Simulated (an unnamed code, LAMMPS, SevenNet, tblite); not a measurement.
# Ladder of methods for the bulk modulus of zinc-blende ZnS

Reference value: 77.1 GPa (measured, temperature not stated, not corrected to a static lattice, our sources range from 74.5 to 77.1; as tabulated in Toher et al. (2017), arXiv:1611.05714).

Task: What do ionic model grunwald2012, GFN1-xTB, SevenNet-l3i5, LDA, PBE, PBE-D3(BJ), PBE-D4, PBEsol-D3(BJ), r²SCAN-D4, HSE06-D3(BJ), LC-ωPBE, Hartree–Fock give, and how far is each from the reference?

Result: 
```csv
level (code),value (GPa),cell (Å³/atom),difference (%)
"ionic model grunwald2012 (rigid ions, LAMMPS)",84.6,20.54,+9.7
GFN1-xTB (tblite),51.2,22.43,-34
SevenNet-l3i5,70.0,20.24,-9.2
LDA (unnamed code),86.5,18.57,+12.2
PBE (unnamed code),69.5,20.16,-9.9
PBE-D3(BJ) (unnamed code),76.6,19.42,-0.6
PBE-D4 (unnamed code),76.6,19.44,-0.6
PBEsol-D3(BJ) (unnamed code),84.4,18.69,+9.5
r²SCAN-D4 (unnamed code),80.8,19.35,+4.8
HSE06-D3(BJ) (unnamed code),82.3,19.22,+6.7
LC-ωPBE (unnamed code),89.4,19.08,+16.0
Hartree–Fock (unnamed code),69.3,21.81,-10.1
```

The reference's temperature isn't stated, so close values are not ranked against it. Off by more than 20 %, or 28 % on the side where a correction would as a rule narrow the miss (bounds picked here): GFN1-xTB (-34 %).

The measured value isn't corrected to a static lattice, so vibrations enter the comparison. A static lattice is as a rule stiffer than a warm one, by over a tenth in soft solids.  GFN1-xTB: the method was fitted mainly to molecules. GFN1-xTB: the run uses a supercell at the zone centre in place of a k mesh. GFN1-xTB and Hartree–Fock: the cell is over a tenth larger than the published one, in the same zinc-blende structure: the levels' own overestimate. Each level is taken at its own relaxed cell. Cutoffs and k meshes differ between the levels. The unnamed code's density-functional and Hartree–Fock values are scalar-relativistic unless marked +SOC, with PAW data made under PBE.

Empirical potentials (ionic model grunwald2012) are fitted to chosen data: where that held the value shown, agreement is built in, and what lay outside the fit can be far off. Machine-learned potentials (SevenNet-l3i5) are trained on DFT data: a solid inside that data is no test of them.

Differences are worked out from the printed values.

The unnamed code is a program for electronic structure.
